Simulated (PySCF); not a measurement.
# 2-Butyne: NMR shifts, electronic excitations and K edges in gas and solvents

Aim: compute the NMR shifts, electronic excitations and K edges of 2-Butyne (`CC#CC`), and see what a dielectric continuum does where one was used.

The runs use PySCF 2.14.0, with density-fitted response routines of our own; the level of theory stands in each step. All values are computed, except where a source is named. Atoms are numbered from 0 throughout.

**What was measured.**

From NIST CCCBDB Release 22 (SRD 101), experimental dipoles, for the gas: dipole moment 0 D.

NIST CCCBDB Release 22 (SRD 101), experimental polarizabilities reports, for the gas: polarisability 7.48 Å³.

The runs below are set against these values where they give the same quantity.

### Step 1. The starting structure

10 atoms, charge 0, multiplicity 1; geometry from: GFN2-xTB. The atoms were then displaced at random by about 0.01 Å, so the start is not that level's minimum.

Bonds of the start (Å): C0–C1 1.48, C1–C2 1.21, C2–C3 1.39, C0–H4 1.09, C0–H5 1.11, C0–H6 1.07, C3–H7 1.09, C3–H8 1.08, C3–H9 1.10.

### Step 2. Geometry optimisation at PBE0-D3(BJ)/def2-SVP

The job: settings as JSON, then the geometry in Å.

```
{"job": {"xc": "PBE0", "basis": "def2-SVP", "d3": "d3bj", "grid": 1, "shake": 0.01, "kind": "geom"}, "charge": 0, "multiplicity": 1}
C      2.054720    -0.027930     0.238540
C      0.590120    -0.004800     0.065120
C     -0.614260    -0.001220    -0.080310
C     -1.999360     0.005750    -0.242480
H      2.517390    -0.269380    -0.716600
H      2.372100     0.989180     0.544620
H      2.331200    -0.732930     0.992660
H     -2.459860    -0.815690     0.314760
H     -2.288550    -0.103290    -1.273670
H     -2.453070     0.939370     0.136290
```

Launch:

```
$ OMP_NUM_THREADS=1 python probes_run.py task.json out
```

One launch serves the whole session: the jobs run in the order shown.

What it wrote:

```text
step   0  E = -155.66764216  max force = 0.051108
step   1  E = -155.67231139  max force = 0.007402
step   2  E = -155.67244372  max force = 0.002229
step   3  E = -155.67245638  max force = 0.000645
step   4  E = -155.67245997  max force = 0.000415
optimisation converged
```

Wall time 13 s (1 thread of AMD EPYC 7B13, shared host); peak memory 0.35 GiB.

Along the way:

| step | energy from step 0 (eV) | largest force component (eV/Å) |
| --- | --- | --- |
| 0 | 0.0000 | 2.6281 |
| 1 | -0.1271 | 0.3806 |
| 2 | -0.1307 | 0.1146 |
| 3 | -0.1310 | 0.0332 |
| 4 | -0.1311 | 0.0213 |

Close pairs (by a distance rule), those that changed most:

| bond | before (Å) | after (Å) | change (Å) |
| --- | --- | --- | --- |
| C2–C3 | 1.395 | 1.454 | +0.060 |
| C0–H6 | 1.069 | 1.101 | +0.032 |
| C3–H8 | 1.077 | 1.102 | +0.025 |
| C0–C1 | 1.475 | 1.455 | -0.020 |
| C0–H4 | 1.088 | 1.102 | +0.013 |
| C3–H7 | 1.094 | 1.102 | +0.007 |
| C0–H5 | 1.109 | 1.102 | -0.007 |
| C3–H9 | 1.105 | 1.102 | -0.003 |

The next job starts from the end point, and lists it.

| at the end point | value |
| --- | --- |
| point group (found at 0.08 Å tolerance) | D3 |
| rotational constants (GHz, main isotopes) | 79.335, 3.358, 3.358 |
| dipole moment (D) | 0.00 |

### Step 3. Nuclear shieldings: PBE0/pcSseg-1 in chloroform

The job: settings as JSON, then the geometry in Å.

```
{"job": {"kind": "nmr", "xc": "PBE0", "basis": "pcSseg-1", "solvent": "chloroform", "pop": true}, "charge": 0, "multiplicity": 1}
C      2.721982     0.198809     0.353031
C      1.274559     0.233300     0.212261
C      0.068663     0.268339     0.094603
C     -1.378160     0.301578    -0.047062
H      3.209084    -0.083886    -0.593662
H      3.117519     1.183053     0.650263
H      3.032605    -0.530139     1.117770
H     -1.853863    -0.515242     0.518717
H     -1.679143     0.195631    -1.101354
H     -1.795788     1.250849     0.324501
```

Method: GIAO PBE0/pcSseg-1 NMR shielding, non-relativistic, IEF-PCM chloroform.

What it wrote:

```text
coarse grid: 8064 points
cycle   1  E = -155.7100827303  dE =  3.069e-01  |g| = 3.202e-01  |ddm| = 3.217e+00
cycle   2  E = -155.7194195636  dE = -9.337e-03  |g| = 2.629e-01  |ddm| = 7.532e-01
cycle   3  E = -155.7385287078  dE = -1.911e-02  |g| = 1.944e-02  |ddm| = 3.178e-01
cycle   4  E = -155.7386214517  dE = -9.274e-05  |g| = 3.078e-03  |ddm| = 2.559e-02
cycle   5  E = -155.7386234360  dE = -1.984e-06  |g| = 1.042e-03  |ddm| = 4.098e-03
final grid: 77064 points
cycle   6  E = -155.7633854288  dE = -1.562e-05  |g| = 6.342e-03  |ddm| = 3.521e-02
cycle   7  E = -155.7633824629  dE =  2.966e-06  |g| = 7.335e-03  |ddm| = 1.077e-02
cycle   8  E = -155.7633949411  dE = -1.248e-05  |g| = 1.840e-03  |ddm| = 5.633e-03
cycle   9  E = -155.7633957736  dE = -8.326e-07  |g| = 1.195e-04  |ddm| = 1.313e-03
cycle  10  E = -155.7633957766  dE = -2.977e-09  |g| = 5.594e-05  |ddm| = 1.811e-04
cycle  11  E = -155.7633957774  dE = -8.091e-10  |g| = 1.689e-06  |ddm| = 5.903e-05
converged SCF energy = -155.7633957774

GIAO shielding tensors (ppm)
atom      isotropic    diamagn.    paramagn.     s11        s22        s33       span
  0 C      180.664     252.330     -71.666    172.767    172.785    196.438     23.671
  1 C      103.984     264.164    -160.180     18.652     18.703    274.597    255.945
  2 C      103.991     263.199    -159.208     18.634     18.677    274.661    256.026
  3 C      180.681     253.276     -72.595    172.783    172.815    196.445     23.662
  4 H       29.368      28.333       1.035     24.362     27.504     36.239     11.876
  5 H       29.362      27.415       1.947     24.351     27.504     36.230     11.879
  6 H       29.379      28.265       1.115     24.375     27.509     36.254     11.879
  7 H       29.361      29.317       0.044     24.352     27.502     36.230     11.878
  8 H       29.367      29.207       0.160     24.359     27.504     36.238     11.879
  9 H       29.372      28.321       1.050     24.369     27.497     36.250     11.881
```

Wall time 5.3 s (1 thread of AMD EPYC 7B13, shared host); peak memory 0.47 GiB.

Shifts follow as δ = σ(reference) − σ, with reference shieldings (ppm) from runs at the same level and on the same kind of geometry: 1H TMS 31.25, 13C TMS 185.2. The references are single molecules in the same continuum. Atoms listed in one row are averaged.

| atoms | environment | σ (ppm) | δ (ppm) |
| --- | --- | --- | --- |
| C1, C2 | alkyne carbon | 104.0 | 81.2 |
| C0, C3 | propargylic methyl carbon | 180.7 | 4.5 |
| H4, H5, H6, H7, H8, H9 | hydrogen on a propargylic methyl carbon | 29.37 | 1.88 |

Charges from the same density, by scheme (e):

| atoms | Mulliken | IAO | Hirshfeld | ESP fit |
| --- | --- | --- | --- | --- |
| C0, C3 | -0.22 | -0.43 | -0.10 | -0.46 |
| C1, C2 | -0.25 | -0.08 | -0.08 | -0.07 |

Mayer bond orders: C0–C1 1.22, C1–C2 2.60, C2–C3 1.22.

### Step 4. Shielding tensors: PBE0/pcSseg-1 in dimethylsulfoxide

Same as in step 3 but for these lines:

```diff
@@ -1,2 +1,2 @@
-{"job": {"kind": "nmr", "xc": "PBE0", "basis": "pcSseg-1", "solvent": "chloroform", "pop": true}, "charge": 0, "multiplicity": 1}
+{"job": {"kind": "nmr", "xc": "PBE0", "basis": "pcSseg-1", "solvent": "dimethylsulfoxide", "pop": false}, "charge": 0, "multiplicity": 1}
 C      2.721982     0.198809     0.353031
```

Level: GIAO PBE0/pcSseg-1 NMR shielding, non-relativistic, IEF-PCM dimethylsulfoxide.

What it wrote:

```text
coarse grid: 8064 points
cycle   1  E = -155.7121252529  dE =  3.049e-01  |g| = 3.173e-01  |ddm| = 3.217e+00
cycle   2  E = -155.7218377451  dE = -9.712e-03  |g| = 2.563e-01  |ddm| = 7.234e-01
cycle   3  E = -155.7398961781  dE = -1.806e-02  |g| = 1.915e-02  |ddm| = 3.046e-01
cycle   4  E = -155.7399864574  dE = -9.028e-05  |g| = 3.095e-03  |ddm| = 2.561e-02
cycle   5  E = -155.7399884390  dE = -1.982e-06  |g| = 1.130e-03  |ddm| = 3.913e-03
final grid: 77064 points
cycle   6  E = -155.7647440564  dE = -1.577e-05  |g| = 6.441e-03  |ddm| = 3.552e-02
cycle   7  E = -155.7647419387  dE =  2.118e-06  |g| = 7.190e-03  |ddm| = 1.038e-02
cycle   8  E = -155.7647540281  dE = -1.209e-05  |g| = 1.583e-03  |ddm| = 5.276e-03
cycle   9  E = -155.7647546420  dE = -6.139e-07  |g| = 1.291e-04  |ddm| = 1.144e-03
cycle  10  E = -155.7647546456  dE = -3.614e-09  |g| = 5.513e-05  |ddm| = 1.870e-04
cycle  11  E = -155.7647546464  dE = -7.868e-10  |g| = 1.699e-06  |ddm| = 5.948e-05
converged SCF energy = -155.7647546464

GIAO shielding tensors (ppm)
atom      isotropic    diamagn.    paramagn.     s11        s22        s33       span
  0 C      181.032     252.439     -71.407    173.055    173.073    196.968     23.912
  1 C      103.723     264.281    -160.558     18.087     18.139    274.943    256.856
  2 C      103.727     263.332    -159.605     18.066     18.110    275.005    256.939
  3 C      181.050     253.395     -72.345    173.072    173.103    196.975     23.903
  4 H       29.323      28.249       1.074     24.295     27.428     36.247     11.952
  5 H       29.317      27.331       1.986     24.284     27.430     36.238     11.954
  6 H       29.334      28.180       1.154     24.307     27.433     36.262     11.955
  7 H       29.317      29.248       0.068     24.285     27.428     36.238     11.953
  8 H       29.322      29.137       0.185     24.291     27.429     36.246     11.955
  9 H       29.327      28.251       1.076     24.301     27.421     36.258     11.957
```

Wall time 3.8 s (1 thread of AMD EPYC 7B13, shared host); peak memory 0.48 GiB.

This run: δ C1 81.8, C0 4.4, H4 1.92 ppm (means over like atoms).

### Step 5. TDDFT and polarisability: PBE0/def2-SVPD

Same as in step 4 but for these lines:

```diff
@@ -1,2 +1,2 @@
-{"job": {"kind": "nmr", "xc": "PBE0", "basis": "pcSseg-1", "solvent": "dimethylsulfoxide", "pop": false}, "charge": 0, "multiplicity": 1}
+{"job": {"kind": "uv", "xc": "PBE0", "basis": "def2-SVPD", "dynamic": true, "nstates": 6, "ntriplets": 0}, "charge": 0, "multiplicity": 1}
 C      2.721982     0.198809     0.353031
```

Level: TDDFT PBE0/def2-SVPD, vertical, gas phase, core orbitals frozen in the response.

What it wrote:

```text
coarse grid: 8064 points
cycle   1  E = -155.6201178733  dE =  2.788e-01  |g| = 3.119e-01  |ddm| = 6.257e+00
cycle   2  E = -155.6268070718  dE = -6.689e-03  |g| = 2.710e-01  |ddm| = 1.693e+00
cycle   3  E = -155.6486915183  dE = -2.188e-02  |g| = 2.225e-02  |ddm| = 5.073e-01
cycle   4  E = -155.6488265936  dE = -1.351e-04  |g| = 4.617e-03  |ddm| = 7.011e-02
cycle   5  E = -155.6488309764  dE = -4.383e-06  |g| = 2.361e-03  |ddm| = 3.039e-02
final grid: 77064 points
cycle   6  E = -155.6731235609  dE = -1.450e-05  |g| = 5.152e-03  |ddm| = 9.603e-02
cycle   7  E = -155.6731173202  dE =  6.241e-06  |g| = 7.211e-03  |ddm| = 1.991e-02
cycle   8  E = -155.6731299321  dE = -1.261e-05  |g| = 2.174e-03  |ddm| = 1.055e-02
cycle   9  E = -155.6731311507  dE = -1.219e-06  |g| = 4.059e-05  |ddm| = 2.658e-03
cycle  10  E = -155.6731311511  dE = -3.718e-10  |g| = 1.934e-05  |ddm| = 2.161e-04
converged SCF energy = -155.6731311511

Static polarisability (au): isotropic 49.979, principal 38.011 38.014 73.913

Singlet excitations
state   eV       nm        f      main configurations
  1   6.5403    189.6   0.00001   H->L+2 0.40, H-1->L+3 0.40, H-1->L+2 0.08
  2   6.6727    185.8   0.00285   H-1->L 0.74, H->L 0.24
  3   6.6732    185.8   0.00296   H->L 0.74, H-1->L 0.24
  4   6.8113    182.0   0.00015   H->L+2 0.47, H-1->L+3 0.47
  5   6.8114    182.0   0.00024   H-1->L+2 0.47, H->L+3 0.47
  6   7.2837    170.2   0.00000   H->L+1 0.94
```

Run time: 5.3 s. Hardware: 1 thread of AMD EPYC 7B13, shared host; peak memory 0.56 GiB.

Frontier orbitals and where they lie:

| orbital | eV | atoms |
| --- | --- | --- |
| HOMO−3 | -11.67 | C3 24 %, C0 24 %, H6 12 % |
| HOMO−2 | -11.67 | C3 24 %, C0 24 %, H9 10 % |
| HOMO−1 | -7.13 | C1 38 %, C2 38 %, C3 8 % |
| HOMO | -7.13 | C2 38 %, C1 38 %, C3 8 % |
| LUMO | 0.78 | C3 19 %, C0 19 %, C2 17 % |
| LUMO+1 | 1.20 | C0 22 %, C3 22 %, H8 8 % |
| LUMO+2 | 1.55 | C1 24 %, C2 24 %, C3 13 % |

With each of the 6 states as a Gaussian band of 0.4 eV half-width at 1/e, the curve within the window shown has maxima at 185 nm (ε 250) L/(mol cm). Beyond the last state computed it falls off for lack of states. The curve at chosen wavelengths:

```json
{"nm": "163", "ε (L/mol/cm)": "2"}
{"nm": "165", "ε (L/mol/cm)": "4"}
{"nm": "167", "ε (L/mol/cm)": "10"}
{"nm": "168", "ε (L/mol/cm)": "15"}
{"nm": "170", "ε (L/mol/cm)": "29"}
{"nm": "172", "ε (L/mol/cm)": "51"}
{"nm": "174", "ε (L/mol/cm)": "82"}
{"nm": "176", "ε (L/mol/cm)": "120"}
{"nm": "177", "ε (L/mol/cm)": "141"}
{"nm": "179", "ε (L/mol/cm)": "182"}
{"nm": "181", "ε (L/mol/cm)": "217"}
{"nm": "183", "ε (L/mol/cm)": "241"}
{"nm": "185", "ε (L/mol/cm)": "250"}
{"nm": "186", "ε (L/mol/cm)": "248"}
{"nm": "188", "ε (L/mol/cm)": "234"}
{"nm": "190", "ε (L/mol/cm)": "208"}
{"nm": "192", "ε (L/mol/cm)": "175"}
{"nm": "194", "ε (L/mol/cm)": "140"}
{"nm": "195", "ε (L/mol/cm)": "123"}
{"nm": "197", "ε (L/mol/cm)": "92"}
{"nm": "199", "ε (L/mol/cm)": "65"}
{"nm": "201", "ε (L/mol/cm)": "45"}
{"nm": "203", "ε (L/mol/cm)": "29"}
{"nm": "204", "ε (L/mol/cm)": "24"}
{"nm": "206", "ε (L/mol/cm)": "15"}
{"nm": "208", "ε (L/mol/cm)": "9"}
```

Further results of this job:

| property | computed | measured |
| --- | --- | --- |
| dipole moment (D) | 0.00 | 0.00 |
| polarisability (Å³) | 7.41 | 7.48 |
| HOMO–LUMO gap (eV) | 7.91 | – |
| −ε(HOMO) (eV) | 7.13 | – |
| C6 with itself (au) | 981 | – |

Measured: gas; NIST CCCBDB Release 22 (SRD 101), experimental dipoles; gas; NIST CCCBDB Release 22 (SRD 101), experimental polarizabilities.

### Step 6. Excited states and response: PBE0/def2-SVPD in chloroform

Same as in step 5 but for these lines:

```diff
@@ -1,2 +1,2 @@
-{"job": {"kind": "uv", "xc": "PBE0", "basis": "def2-SVPD", "dynamic": true, "nstates": 6, "ntriplets": 0}, "charge": 0, "multiplicity": 1}
+{"job": {"kind": "uv", "xc": "PBE0", "basis": "def2-SVPD", "solvent": "chloroform", "nstates": 6, "ntriplets": 0}, "charge": 0, "multiplicity": 1}
 C      2.721982     0.198809     0.353031
```

With the program's defaults for keys left out, this is: TDDFT PBE0/def2-SVPD, vertical, IEF-PCM chloroform (non-equilibrium linear response), core orbitals frozen in the response.

What it wrote:

```text
coarse grid: 8064 points
cycle   1  E = -155.6256829080  dE =  2.735e-01  |g| = 3.023e-01  |ddm| = 6.270e+00
cycle   2  E = -155.6341485126  dE = -8.466e-03  |g| = 2.470e-01  |ddm| = 1.715e+00
cycle   3  E = -155.6520345878  dE = -1.789e-02  |g| = 2.000e-02  |ddm| = 5.111e-01
cycle   4  E = -155.6521463349  dE = -1.117e-04  |g| = 3.327e-03  |ddm| = 5.996e-02
cycle   5  E = -155.6521488615  dE = -2.527e-06  |g| = 1.272e-03  |ddm| = 2.614e-02
final grid: 77064 points
cycle   6  E = -155.6764244300  dE = -1.542e-05  |g| = 5.233e-03  |ddm| = 9.375e-02
cycle   7  E = -155.6764224252  dE =  2.005e-06  |g| = 6.050e-03  |ddm| = 1.990e-02
cycle   8  E = -155.6764312918  dE = -8.867e-06  |g| = 1.701e-03  |ddm| = 9.542e-03
cycle   9  E = -155.6764320227  dE = -7.309e-07  |g| = 7.686e-05  |ddm| = 2.044e-03
cycle  10  E = -155.6764320237  dE = -1.004e-09  |g| = 4.844e-05  |ddm| = 2.034e-04
cycle  11  E = -155.6764320243  dE = -6.245e-10  |g| = 1.998e-06  |ddm| = 1.127e-04
converged SCF energy = -155.6764320243

Static polarisability (au): isotropic 60.335, principal 46.310 46.329 88.365

Singlet excitations
state   eV       nm        f      main configurations
  1   6.6181    187.3   0.00007   H-1->L+2 0.46, H->L+3 0.46
  2   6.7180    184.6   0.00763   H->L 0.94
  3   6.7194    184.5   0.00784   H-1->L 0.93
  4   6.8773    180.3   0.00017   H-1->L+2 0.43, H->L+3 0.42
  5   6.8778    180.3   0.00039   H->L+2 0.43, H-1->L+3 0.42
  6   7.5152    165.0   0.00000   H->L+1 0.99
```

Run time: 5.2 s. Hardware: 1 thread of AMD EPYC 7B13, shared host; peak memory 0.57 GiB.

In short: HOMO -7.24 eV, LUMO 0.77 eV; lowest singlet 6.62 eV.

### Step 7. Ultraviolet spectrum: PBE0/def2-SVPD in dimethylsulfoxide

Same as in step 6 but for these lines:

```diff
@@ -1,2 +1,2 @@
-{"job": {"kind": "uv", "xc": "PBE0", "basis": "def2-SVPD", "solvent": "chloroform", "nstates": 6, "ntriplets": 0}, "charge": 0, "multiplicity": 1}
+{"job": {"kind": "uv", "xc": "PBE0", "basis": "def2-SVPD", "solvent": "dimethylsulfoxide", "nstates": 6, "ntriplets": 0}, "charge": 0, "multiplicity": 1}
 C      2.721982     0.198809     0.353031
```

With the program's defaults for keys left out, this is: TDDFT PBE0/def2-SVPD, vertical, IEF-PCM dimethylsulfoxide (non-equilibrium linear response), core orbitals frozen in the response.

What it wrote:

```text
coarse grid: 8064 points
cycle   1  E = -155.6276487730  dE =  2.716e-01  |g| = 2.995e-01  |ddm| = 6.275e+00
cycle   2  E = -155.6365469548  dE = -8.898e-03  |g| = 2.401e-01  |ddm| = 1.727e+00
cycle   3  E = -155.6533579151  dE = -1.681e-02  |g| = 1.958e-02  |ddm| = 5.174e-01
cycle   4  E = -155.6534654988  dE = -1.076e-04  |g| = 3.084e-03  |ddm| = 5.895e-02
cycle   5  E = -155.6534677738  dE = -2.275e-06  |g| = 9.677e-04  |ddm| = 2.457e-02
final grid: 77064 points
cycle   6  E = -155.6777367863  dE = -1.557e-05  |g| = 5.366e-03  |ddm| = 9.318e-02
cycle   7  E = -155.6777354273  dE =  1.359e-06  |g| = 5.962e-03  |ddm| = 2.023e-02
cycle   8  E = -155.6777440763  dE = -8.649e-06  |g| = 1.517e-03  |ddm| = 9.550e-03
cycle   9  E = -155.6777446553  dE = -5.791e-07  |g| = 9.043e-05  |ddm| = 1.838e-03
cycle  10  E = -155.6777446569  dE = -1.589e-09  |g| = 5.002e-05  |ddm| = 2.225e-04
cycle  11  E = -155.6777446576  dE = -6.737e-10  |g| = 1.590e-06  |ddm| = 1.249e-04
converged SCF energy = -155.6777446576

Static polarisability (au): isotropic 65.095, principal 50.826 50.839 93.621

Singlet excitations
state   eV       nm        f      main configurations
  1   6.6477    186.5   0.00011   H-1->L+2 0.45, H->L+3 0.45
  2   6.7373    184.0   0.00955   H->L 0.94
  3   6.7387    184.0   0.00974   H-1->L 0.93
  4   6.9071    179.5   0.00016   H-1->L+2 0.43, H->L+3 0.43
  5   6.9076    179.5   0.00041   H->L+2 0.43, H-1->L+3 0.43
  6   7.6131    162.9   0.00000   H->L+1 0.99
```

Run time: 5.5 s. Hardware: 1 thread of AMD EPYC 7B13, shared host; peak memory 0.58 GiB.

This run: HOMO -7.31 eV, LUMO 0.74 eV; lowest singlet 6.65 eV.

### Step 8. Core excitations: BHandHLYP/aug-pcX-1+pcseg-1

Same as in step 7 but for these lines:

```diff
@@ -1,2 +1,2 @@
-{"job": {"kind": "uv", "xc": "PBE0", "basis": "def2-SVPD", "solvent": "dimethylsulfoxide", "nstates": 6, "ntriplets": 0}, "charge": 0, "multiplicity": 1}
+{"job": {"kind": "xas", "xc": "BHandHLYP", "basis": {"default": "aug-pcX-1", "H": "pcseg-1"}}, "charge": 0, "multiplicity": 1}
 C      2.721982     0.198809     0.353031
```

With the program's defaults for keys left out, this is: core-valence-separated TDA BHandHLYP/aug-pcX-1 H:pcseg-1, K edges, non-relativistic, gas phase.

What it wrote:

```text
coarse grid: 8064 points
cycle   1  E = -155.8023478597  dE =  4.003e-01  |g| = 2.772e-01  |ddm| = 5.017e+00
cycle   2  E = -155.8185311987  dE = -1.618e-02  |g| = 1.496e-01  |ddm| = 9.844e-01
cycle   3  E = -155.8243927654  dE = -5.862e-03  |g| = 3.553e-02  |ddm| = 2.595e-01
cycle   4  E = -155.8247371488  dE = -3.444e-04  |g| = 5.701e-03  |ddm| = 6.841e-02
cycle   5  E = -155.8247438111  dE = -6.662e-06  |g| = 2.180e-03  |ddm| = 1.012e-02
final grid: 77064 points
cycle   6  E = -155.8544968158  dE = -4.596e-05  |g| = 1.818e-03  |ddm| = 4.634e-02
cycle   7  E = -155.8544969250  dE = -1.092e-07  |g| = 1.152e-03  |ddm| = 4.251e-03
cycle   8  E = -155.8544971841  dE = -2.591e-07  |g| = 5.815e-04  |ddm| = 1.815e-03
cycle   9  E = -155.8544972553  dE = -7.123e-08  |g| = 1.960e-04  |ddm| = 6.910e-04
cycle  10  E = -155.8544972649  dE = -9.561e-09  |g| = 7.953e-06  |ddm| = 2.283e-04
cycle  11  E = -155.8544972649  dE = -1.958e-11  |g| = 4.427e-06  |ddm| = 2.012e-05
converged SCF energy = -155.8544972649

C K edge
   eV          f      from atoms
  283.942   0.11795   C2 C1
  283.943   0.11792   C2 C1
  283.965   0.00006   C1 C2
  283.966   0.00011   C1 C2
  285.875   0.00418   C2 C1
  285.920   0.00000   C1 C2
  285.969   0.00301   C3
  285.970   0.00340   C0
  286.537   0.00000   C2 C1
  286.540   0.01526   C3
  286.541   0.00203   C3 C0
  286.543   0.05277   C0 C3
  286.545   0.03811   C0
  286.577   0.00000   C1 C2
  287.090   0.00000   C2 C1
  287.090   0.00000   C2 C1
  287.145   0.00040   C1 C2
  287.145   0.00040   C1 C2
  287.366   0.00332   C2 C1
  287.420   0.00000   C1 C2
```

Run time: 5.1 s. Hardware: 1 thread of AMD EPYC 7B13, shared host; peak memory 0.62 GiB.

### Step 9. Run by run: NMR shifts

Shifts (ppm), means over like atoms, with basis size and wall time:

| run | C1 | C0 | H4 | functions | time |
| --- | --- | --- | --- | --- | --- |
| PBE0/pcSseg-1 in chloroform | 81.2 | 4.5 | 1.88 | 98 | 5.3 s |
| PBE0/pcSseg-1 in dimethylsulfoxide | 81.8 | 4.4 | 1.92 | 98 | 3.8 s |

The continuum's effect on the ground state:

| solvent | ε | polarisation energy (Eh) | μ (D) |
| --- | --- | --- | --- |
| chloroform | 4.71 | -0.0038 | 0.00 |
| dimethylsulfoxide | 46.83 | -0.0055 | 0.00 |

### Step 10. Comparing the runs: electronic excitations

Excitations and ground-state properties, with basis size and wall time:

| run | lowest singlet (eV) | brightest (eV) | f | gap (eV) | α (Å³) | μ (D) | functions | time |
| --- | --- | --- | --- | --- | --- | --- | --- | --- |
| PBE0/def2-SVPD | 6.54 | 6.67 | 0.003 | 7.91 | 7.41 | 0.00 | 128 | 5.3 s |
| PBE0/def2-SVPD in chloroform | 6.62 | 6.72 | 0.008 | 8.02 | 8.94 | 0.00 | 128 | 5.2 s |
| PBE0/def2-SVPD in dimethylsulfoxide | 6.65 | 6.74 | 0.010 | 8.05 | 9.65 | 0.00 | 128 | 5.5 s |

The continuum's effect on the ground state:

| solvent | ε | polarisation energy (Eh) | μ (D) |
| --- | --- | --- | --- |
| chloroform | 4.71 | -0.0036 | 0.00 |
| dimethylsulfoxide | 46.83 | -0.0053 | 0.00 |

### Step 11. Outcome

| quantity | value |
| --- | --- |
| point group | D3 |
| rotational constants (main isotopes) | 79.34, 3.36, 3.36 GHz |
| 13C shifts against TMS (PBE0/pcSseg-1, chloroform, means over atoms taken as alike) | 81.2, 4.5 ppm |
| 1H shifts against TMS (PBE0/pcSseg-1, chloroform, means over atoms taken as alike) | 1.88 ppm |
| lowest singlet (PBE0/def2-SVPD) | 6.54 eV (190 nm), f = 0.000 |
| brightest single state of those computed | state 3, 6.67 eV, f = 0.003 |
| C K edge | first line 283.94 eV, strongest 283.94 eV (f = 0.118) |
| range of the shift of C1 | 81.2 to 81.8 ppm |
| range of the lowest singlet | 6.54 to 6.65 eV |

At PBE0/pcSseg-1: The widest tensor belongs to C1, C2: span 256 ppm, with a paramagnetic part of -160 ppm. The polarisability is 1 % below the measured 7.48 Å³. At the C edge the strongest single line lifts a 1s electron of C2 and C1 into several orbitals, led by LUMO+8 (weight 0.60), and it is the first line. Absolute edge energies from this method are off by several eV; spacings are better. In ppm, C1 (with its like atoms) moves most: its shift spreads over 0.6 ppm, from 81.2 (PBE0/pcSseg-1 in chloroform) to 81.8 (PBE0/pcSseg-1 in dimethylsulfoxide). Part of that comes from the computed reference. The continuum holds electrostatics alone: no hydrogen bonds to the solvent, and the gas-phase geometry is kept. The lowest singlet runs from 6.54 eV (PBE0/def2-SVPD) to 6.65 eV (PBE0/def2-SVPD in dimethylsulfoxide), while the orbital gap spans 7.91 to 8.05 eV. The lowest state need not be the same one in every run.
